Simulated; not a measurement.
# P₂H₃ (doublet): trial inputs and their diagnosis at a displaced geometry (v2)

2 inputs are run for P₂H₃ (doublet) as typed; the log has to tell whether the result can be used and what must change.

Computed with an electronic-structure code, Gaussian basis. Level: the settings change from run to run.

25 further runs of the same task are left out: 11 that didn't finish, 14 set aside as unsound or not needed.

## Step 1: The system

The geometry is a PBE0/def2-TZVP stationary point (not a proven minimum) with its atoms shifted at random (size 0.100 Å).

5 atoms, charge 0, spin multiplicity 2.

Atoms are counted from 1 here; the program's logs count them from 0.

Bond lengths: P1–P2 2.177 Å, P1–H3 1.480 Å, P1–H4 1.494 Å, P2–H5 1.339 Å. Angles: P2–P1–H3 95.5°, P2–P1–H4 95.6°, H3–P1–H4 93.9°, P1–P2–H5 95.6°.

## Step 2: Input 1

in.yaml reads:

```yaml
crystal:
  periodic: [false, false, false]
  atoms:
    - {symbol: P, position_ang: [0.174843, 0.048293, 1.053820]}
    - {symbol: P, position_ang: [-0.127371, -0.074089, -1.098129]}
    - {symbol: H, position_ang: [-1.053950, 0.826515, 1.326036]}
    - {symbol: H, position_ang: [-0.465147, -1.264759, 1.365299]}
    - {symbol: H, position_ang: [0.060276, 1.230953, -1.329729]}
basis:
  gaussian: {orbitals: cc-pVDZ, fitting: {mean_field: def2-universal-jkfit}}
magnetization: {spin_polarized: false, initial_magnetization: 1}
correlation: {method: mp2, frozen_orbitals: {P: 20}}
accuracy: high
scf: {lower_state_search: light}
```

Started as:

```console
dft run in.yaml --threads 1 --pin off --events-out ev --progress --plain --max-ram 2393MiB
```

The log of the run:

```text
Functional definition: HF
  name "HF"
  cite "Fock, Z. Phys. 61, 126 (1930) doi:10.1007/BF01340294"
  parent pbe
  exchange = exact_x
  correlation = 0
Error: "frozen_orbitals" has no count for H
```

Wall time 0.16 s (1 thread of Intel Xeon at 2.50GHz, shared host).

**Diagnosis.** The run was refused. The frozen-orbital counts are incomplete or too large. Cure: leave frozen_orbitals out, or give each element a count that its core has.

## Step 3: Input 2

in.yaml reads:

```yaml
crystal:
  periodic: [false, false, false]
  atoms:
    - {symbol: P, position_ang: [0.174843, 0.048293, 1.053820]}
    - {symbol: P, position_ang: [-0.127371, -0.074089, -1.098129]}
    - {symbol: H, position_ang: [-1.053950, 0.826515, 1.326036]}
    - {symbol: H, position_ang: [-0.465147, -1.264759, 1.365299]}
    - {symbol: H, position_ang: [0.060276, 1.230953, -1.329729]}
basis:
  gaussian: {orbitals: def2-mTZVP}
magnetization: {spin_polarized: false, initial_magnetization: 1}
correlation: {active_space: {window: {electrons: 3, orbitals: 3}, states: [{multiplicity: 2, weights: []}]}}
scf: {lower_state_search: full}
```

The command is unchanged.

The log of the run:

```text
Error: set 0 has no weights, but each of its states needs one positive weight
```

It took 0.07 s on 1 thread of Intel Xeon at 2.50GHz, shared host.

**Diagnosis.** The run was refused. The list of states asked for (weights, spin or count) can't be met. Cure: mend what the message names.

## Step 4: How the runs ended

```tsv
input	level	ended	cause	time
1	MP2 on ROHF/cc-pVDZ	refused	the frozen-orbital counts are incomplete or too large	0.16 s
2	CASSCF(3,3)/def2-mTZVP	refused	the list of states asked for (weights, spin or count) can't be met	0.07 s
```

2 refused.
